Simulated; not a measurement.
# BSiN (quintet): trial inputs and their diagnosis

3 inputs are run for BSiN (quintet) as typed; the log has to tell whether the result can be used and what must change.

Computed with an electronic-structure code, Gaussian basis. Level: the settings change from run to run.

31 further runs of the same task are left out: 6 for a known fault of the program, 11 that didn't finish, 14 set aside as unsound or not needed. Runs told in other sessions of the task aren't counted.

## 1. What is computed

The geometry is a PBE0/def2-TZVP stationary point (not a proven minimum) of the parent state, kept for this charge and spin.

3 atoms, charge 0, spin multiplicity 5.

Atoms are counted from 1 here; the program's logs count them from 0.

Bond lengths: B1–N2 1.274 Å, N2–Si3 1.674 Å. Angles: B1–N2–Si3 180.0°.

Coordinates:

```
B     0.0000    0.0000   -1.4078
N     0.0000    0.0000   -0.1333
Si    0.0000    0.0000    1.5410
```

## 2. Input 1

Contents of in.yaml:

```yaml
crystal:
  periodic: [false, false, false]
  atoms:
    - {symbol: B, position_ang: [0.000000, 0.000000, -1.407767]}
    - {symbol: N, position_ang: [0.000000, 0.000000, -0.133267]}
    - {symbol: Si, position_ang: [0.000000, 0.000000, 1.541033]}
basis:
  gaussian: {orbitals: pcseg-2}
magnetization: {spin_polarized: false, initial_magnetization: 5}
correlation: {active_space: {ras: {orbitals: [3, 5, 79], electrons: 11, max_holes: 2, max_particles: 2}, fixed_orbitals: true}}
output: {forces: true}
```

Launch:

```sh
dft run in.yaml --threads 1 --pin off --events-out ev --progress --plain --max-ram 2393MiB
```

Output:

```text
Error: a molecule whose nuclei and cores have a total charge of 26 cannot have a net charge of 0 together with 5 unpaired electrons
```

It took 0.03 s on 1 thread of Intel Xeon Platinum 8259CL at 2.50GHz, shared host.

Diagnosis: The run was refused. The number of unpaired electrons doesn't fit the electron count. Fix: make charge and initial_magnetization agree.

## 3. Input 2

Contents of in.yaml:

```yaml
crystal:
  periodic: [false, false, false]
  atoms:
    - {symbol: B, position_ang: [0.000000, 0.000000, -1.407767]}
    - {symbol: N, position_ang: [0.000000, 0.000000, -0.133267]}
    - {symbol: Si, position_ang: [0.000000, 0.000000, 1.541033]}
basis:
  gaussian: {orbitals: STO-3G}
magnetization: {spin_polarized: false, initial_magnetization: 4}
correlation: {active_space: {ras: {orbitals: [4, 4, 4], electrons: 32, max_holes: 2, max_particles: 2}, fixed_orbitals: true}}
```

Launched as before.

Output:

```text
Functional definition: HF
  name "HF"
  cite "Fock, Z. Phys. 61, 126 (1930) doi:10.1007/BF01340294"
  parent pbe
  exchange = exact_x
  correlation = 0
225 factors; integrals over basis functions are off by at most 5.2e-5 eV
mean field evaluation 1: about -9888.3492 eV, gradient 1.8e1 eV
mean field evaluation 2: about -9888.3836 eV, gradient 1.8e1 eV
mean field evaluation 4: about -9890.7177 eV, gradient 3.2e0 eV
mean field evaluation 8: about -9890.8137 eV, gradient 6.7e-2 eV
mean field evaluation 16: about -9888.1338 eV, gradient 7.0e-4 eV
mean field evaluation 32: about -9877.6169 eV, gradient 4.2e1 eV
mean field -9890.81367857 eV, -363.4806984533 hartree, gradient 1.6e-6 eV, S^2 6.000000; 7 other end points of the search recorded, 0 dependent functions left out
reference -9890.81367857 eV, -363.4806984533 hartree; 15, 11 occupied and 4, 8 virtual orbitals, 225 factors
Error: 32 electrons in 12 orbitals form no window around the highest filled level of the reference
```

Wall time 0.33 s (1 thread of Intel Xeon Platinum 8259CL at 2.50GHz, shared host).

What is wrong: The run stopped with an error. The electron count of the restricted space is wrong. To mend it, count the correlated electrons again.

## 4. Input 3

Contents of in.yaml:

```yaml
crystal:
  periodic: [false, false, false]
  atoms:
    - {symbol: B, position_ang: [0.000000, 0.000000, -1.407767]}
    - {symbol: N, position_ang: [0.000000, 0.000000, -0.133267]}
    - {symbol: Si, position_ang: [0.000000, 0.000000, 1.541033]}
basis:
  gaussian: {orbitals: def2-SVP}
magnetization: {spin_polarized: false, initial_magnetization: 12}
hamiltonian: {xc: hf}
scf: {lower_state_search: full}
output: {orbitals: {seedname: orbitals}}
```

The command is unchanged.

Output:

```text
Functional definition: HF
  name "HF"
  cite "Fock, Z. Phys. 61, 126 (1930) doi:10.1007/BF01340294"
  parent pbe
  exchange = exact_x
  correlation = 0
452 factors; integrals over basis functions are off by at most 1.2e-3 eV
mean field evaluation 1: about -9946.8055 eV, gradient 4.2e1 eV
mean field evaluation 2: about -9947.0479 eV, gradient 4.2e1 eV
mean field evaluation 4: about -9959.1387 eV, gradient 1.6e0 eV
mean field evaluation 8: about -9959.2994 eV, gradient 1.1e-1 eV
mean field evaluation 16: about -9902.5925 eV, gradient 1.3e2 eV
mean field evaluation 32: about -9620.4449 eV, gradient 1.3e2 eV
mean field evaluation 64: about -9874.8598 eV, gradient 1.4e2 eV
mean field evaluation 96: about -9827.7299 eV, gradient 1.1e2 eV
mean field evaluation 128: about -9778.1433 eV, gradient 1.8e2 eV
mean field evaluation 160: about -9959.3003 eV, gradient 5.1e-3 eV
mean field evaluation 192: about -9959.3003 eV, gradient 2.5e-5 eV
a density is far from that of the atoms, so the factors are made again for it
479 factors; integrals over basis functions are off by at most 1.2e-3 eV
mean field -9959.30048194 eV, -365.9975420548 hartree, gradient 2.1e-5 eV, S^2 42.000000; 0 other end points of the search recorded, 0 dependent functions left out
reference -9959.30048194 eV, -365.9975420548 hartree; 19, 7 occupied and 27, 39 virtual orbitals, 479 factors
Total energy: -9959.30048194 eV, -365.9975420548 hartree
```

Wall time 2.1 s (1 thread of Intel Xeon Platinum 8259CL at 2.50GHz, shared host).

What is wrong: The run converged, which proves nothing about the input. Far too many unpaired electrons are asked for. Its energy belongs to the state of multiplicity 13, not to the quintet that was meant. To mend it, set initial_magnetization to that of the wanted state.

## 5. How the runs ended

| input | level | ended | cause | time |
| --- | --- | --- | --- | --- |
| 1 | CISD/pcseg-2 | refused | the number of unpaired electrons doesn't fit the electron count | 0.03 s |
| 2 | CISD/STO-3G | stopped by an error | the electron count of the restricted space is wrong | 0.33 s |
| 3 | HF (ROHF)/def2-SVP | converged | far too many unpaired electrons are asked for | 2.1 s |

1 refused, 1 stopped by an error, 1 converged. The input that converges on a wrong geometry or spin is the dangerous one: no error points at it, so geometry and ⟨S²⟩ have to be checked.
